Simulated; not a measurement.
# AlBH (doublet): trial inputs and their diagnosis at distance B1–Al2 = 1.661 Å

2 inputs are run for AlBH (doublet) as typed; the log has to tell whether the result can be used and what must change.

Program: an electronic-structure code, Gaussian basis. Level of theory: the settings change from run to run. These are calculated values, not measurements.

15 further runs of the same task are left out: 10 that didn't finish, 5 set aside as unsound or not needed.

### 1 The geometry

The geometry derives from a PBE0/def2-TZVP stationary point (not a proven minimum). One bond is set to the value named and the two fragments are kept rigid.

3 atoms, charge 0, spin multiplicity 2.

Atoms are counted from 1 here; the program's logs count them from 0.

Bond lengths: B1–Al2 1.661 Å, B1–H3 1.196 Å. Angles: Al2–B1–H3 167.9°.

### 2 Try 1

The input, in.yaml:

```yaml
crystal:
  periodic: [false, false, false]
  atoms:
    - {symbol: B, position_ang: [0.000000, -0.087749, 0.161333]}
    - {symbol: Al, position_ang: [0.000000, -0.041816, -1.499032]}
    - {symbol: H, position_ang: [0.000000, 0.129566, 1.337698]}
basis:
  gaussian: {orbitals: cc-pVDZ}
magnetization: {spin_polarized: false, initial_magnetization: 1}
correlation: {method: sc_nevpt2, electrons: valence, active_space: {window: {electrons: 1, orbitals: 2}}}
output: {forces: true}
```

On the command line:

```
$ dft run in.yaml --threads 1 --pin off --events-out ev --progress --plain --max-ram 2393MiB
```

Standard output:

```text
Functional definition: HF
  name "HF"
  cite "Fock, Z. Phys. 61, 126 (1930) doi:10.1007/BF01340294"
  parent pbe
  exchange = exact_x
  correlation = 0
359 factors; integrals over basis functions are off by at most 9.2e-4 eV
mean field evaluation 1: about -7263.2614 eV, gradient 1.2e1 eV
mean field evaluation 2: about -7263.3068 eV, gradient 1.2e1 eV
mean field evaluation 4: about -7264.3628 eV, gradient 2.3e0 eV
mean field evaluation 8: about -7264.5504 eV, gradient 1.0e0 eV
mean field evaluation 16: about -7264.6634 eV, gradient 3.6e-4 eV
mean field evaluation 32: about -7264.4566 eV, gradient 1.5e-3 eV
mean field evaluation 64: about -7264.6548 eV, gradient 3.6e-1 eV
mean field evaluation 96: about -7263.5959 eV, gradient 8.0e0 eV
mean field evaluation 128: about -7264.5897 eV, gradient 4.5e-1 eV
mean field evaluation 160: about -7263.8145 eV, gradient 9.1e0 eV
mean field evaluation 192: about -7264.6174 eV, gradient 6.6e-1 eV
mean field -7264.66340606 eV, -266.9714560071 hartree, gradient 5.2e-6 eV, S^2 0.750000; 14 other end points of the search recorded, 0 dependent functions left out
reference -7264.66340606 eV, -266.9714560071 hartree; 10, 9 occupied and 27, 28 virtual orbitals, 359 factors
state -7264.66340606 eV, -266.9714560071 hartree
state -7264.66340606 eV, -266.9714560071 hartree; corrected -7267.55600693 eV, -267.0777571283 hartree
state -7264.47660512 eV, -266.9645911992 hartree
state -7264.47660512 eV, -266.9645911992 hartree; corrected -7267.47825262 eV, -267.0748997100 hartree
state -7264.66340606 eV, -266.9714560071 hartree; corrected -7267.55600693 eV, -267.0777571283 hartree
WARN: 1 active orbitals are nearly empty or full. The corrections depend on them more than the energy does, and are more stable in an active space without them
the calculation of the forces begins
Error: an active orbital is full or empty, and SC-NEVPT2 has no forces then: leave it out of the active space
```

It took 2 s on 1 thread of Arm Neoverse V2, shared host.

**Diagnosis.** The run stopped with an error. It says: «an active orbital is full or empty, and SC-NEVPT2 has no forces then: leave it out of the active space». Cure: drop the forces, or choose an active space whose orbitals are all partly filled.

### 3 Try 2

The input, in.yaml:

```yaml
crystal:
  periodic: [false, false, false]
  atoms:
    - {symbol: B, position_ang: [0.000000, -0.087749, 0.161333]}
    - {symbol: Al, position_ang: [0.000000, -0.041816, -1.499032]}
    - {symbol: H, position_ang: [0.000000, 0.129566, 1.337698]}
basis:
  gaussian: {orbitals: aug-cc-pVTZ}
magnetization: {spin_polarized: false, initial_magnetization: 1}
correlation: {method: ccsdtq, electrons: all}
accuracy: high
output: {forces: true}
```

Same command.

Standard output:

```text
Functional definition: HF
  name "HF"
  cite "Fock, Z. Phys. 61, 126 (1930) doi:10.1007/BF01340294"
  parent pbe
  exchange = exact_x
  correlation = 0
1581 factors; integrals over basis functions are off by at most 3.3e-9 eV
mean field evaluation 1: about -7262.6266 eV, gradient 1.8e1 eV
mean field evaluation 2: about -7262.6323 eV, gradient 1.8e1 eV
mean field evaluation 4: about -7264.5307 eV, gradient 3.0e0 eV
mean field evaluation 8: about -7265.0471 eV, gradient 5.2e-1 eV
mean field evaluation 16: about -7265.0693 eV, gradient 3.1e-8 eV
mean field evaluation 32: about -7265.0693 eV, gradient 2.9e-2 eV
mean field evaluation 64: about -7264.8702 eV, gradient 2.4e-8 eV
mean field evaluation 96: about -7265.0096 eV, gradient 2.6e-1 eV
mean field evaluation 128: about -7264.8860 eV, gradient 2.7e-1 eV
mean field evaluation 160: about -7265.0033 eV, gradient 3.1e-1 eV
mean field evaluation 192: about -7265.0693 eV, gradient 2.3e-8 eV
mean field evaluation 224: about -7265.0036 eV, gradient 3.1e-2 eV
mean field evaluation 256: about -7264.8032 eV, gradient 5.1e-1 eV
mean field evaluation 288: about -7265.0036 eV, gradient 7.2e-4 eV
mean field evaluation 320: about -7265.0693 eV, gradient 8.7e-4 eV
mean field evaluation 352: about -7263.1138 eV, gradient 2.3e-2 eV
mean field evaluation 384: about -7265.0693 eV, gradient 2.3e-2 eV
mean field evaluation 416: about -7264.7542 eV, gradient 2.3e0 eV
mean field evaluation 448: about -7265.0693 eV, gradient 5.2e-4 eV
mean field evaluation 480: about -7263.1274 eV, gradient 3.3e-2 eV
mean field evaluation 512: about -7258.6524 eV, gradient 5.5e-1 eV
mean field -7265.06934515 eV, -266.9863739935 hartree, gradient 2.3e-8 eV, S^2 0.750000; 18 other end points of the search recorded, 0 dependent functions left out
mean field evaluation 544: about -7265.1173 eV, gradient 1.7e0 eV
mean field evaluation 576: about -7266.0004 eV, gradient 1.8e-5 eV
mean field evaluation 608: about -7266.1018 eV, gradient 2.4e-4 eV
mean field evaluation 640: about -7265.1630 eV, gradient 1.7e-4 eV
mean field evaluation 672: about -7265.9997 eV, gradient 9.4e-2 eV
mean field evaluation 704: about -7265.9821 eV, gradient 8.7e-1 eV
mean field evaluation 736: about -7266.0002 eV, gradient 4.8e-2 eV
mean field evaluation 768: about -7266.0926 eV, gradient 3.9e-1 eV
determinant -7265.06934515 eV, -266.9863739935 hartree, with singles and doubles -7272.02791839 eV, -267.2420968434 hartree
determinant -7265.00364799 eV, -266.9839596675 hartree, with singles and doubles -7271.92024058 eV, -267.2381397568 hartree
determinant -7264.88631494 eV, -266.9796477573 hartree, with singles and doubles -7271.83175883 eV, -267.2348881122 hartree
determinant -7264.87017864 eV, -266.9790547593 hartree, with singles and doubles -7271.77495595 eV, -267.2328006451 hartree
determinant -7264.79365897 eV, -266.9762427132 hartree, with singles and doubles -7271.92787642 eV, -267.2384203688 hartree
determinant -7263.12733861 eV, -266.9150065693 hartree, with singles and doubles -7270.80277473 eV, -267.1970736441 hartree
determinant -7263.11380552 eV, -266.9145092376 hartree, with singles and doubles -7270.80106725 eV, -267.1970108956 hartree
```

Run time: 99 s. Hardware: 1 thread of Arm Neoverse V2, shared host.

What is wrong: The run was cut at its time limit. The job is too large for the time given. Cure: a smaller basis or space, or a lower level; a longer limit helps only where the log shows it near its end.

### 4 Summary

| try | level | ended | cause | time |
| --- | --- | --- | --- | --- |
| 1 | NEVPT2(1,2)/cc-pVDZ | stopped by an error | an active orbital is full or empty, and SC-NEVPT2 has no forces then: leave it out of the active space | 2 s |
| 2 | CCSDTQ on ROHF/aug-cc-pVTZ | cut at its time limit | the job is too large for the time given | 99 s |

1 stopped by an error, 1 cut at its time limit.
